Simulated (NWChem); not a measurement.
# C2H3F (SMILES C=CF): B3LYP/aug-cc-pVDZ

Aim: a single-point energy of C2H3F. 

The calculation is run with NWChem 7.3.0.

19 further runs of the same task are left out: 19 set aside as unsound or not needed.

## (1) The structure to begin with

The species is C2H3F (6 atoms), meant as a singlet with charge 0. As SMILES, `C=CF`. Geometry: relaxed at PBE0-D4/def2-TZVP.

Bond lengths: C1–C2 1.316 Å, C2–F3 1.336 Å, C1–H4 1.082 Å, C1–H5 1.081 Å, C2–H6 1.084 Å. Angles: C1–C2–F3 122.3°, C1–C2–H6 125.7°, F3–C2–H6 112.0°, C2–C1–H4 121.6°, C2–C1–H5 119.2°, H4–C1–H5 119.2°.

## (2) A single-point energy at B3LYP/aug-cc-pVDZ

m1.nw

```
start m1
memory total 2200 mb
charge 0
geometry noautosym nocenter noautoz
  C       -0.536200       0.076400      -0.442800
  C        0.490000      -0.016300       0.376600
  F        0.966200      -1.192400       0.795500
  H       -1.043900      -0.803300      -0.816600
  H       -0.880200       1.054100      -0.749700
  H        1.046100       0.817400       0.790700
end
basis "ao basis" spherical bse
  C library aug-cc-pVDZ
  F library aug-cc-pVDZ
  H library aug-cc-pVDZ
end
dft
  xc b3lyp
  grid fine
  convergence energy 1e-10
  iterations 100
  mulliken
  noprint "final vectors analysis"
end
task dft
```

On the command line:

```
$ nwchem m1.nw > m1.out
```

Q: Predict the results. Wanted: total energy; dipole moment.

**Answer.** As computed:

Level: B3LYP/aug-cc-pVDZ.

```
     quantity          value
 total energy  -177.84922 Eh
dipole moment         1.36 D
```

Mulliken charges run from -0.47 on H4 to +1.08 on C2; in a basis this large or diffuse they mean little. The measured dipole moment is 1.43 D (NIST CCCBDB); the computed value is 0.07 D (5 %) too low.

**Sources of the measured values.**

NIST CCCBDB quotes, for the gas: dipole moment 1.43 D.

Run time: the NWChem run behind this (6 atoms in its input) took 18 s (wall time) on one thread of Intel Xeon Platinum 8581C (Emerald Rapids). The host was shared, so the time is rough.
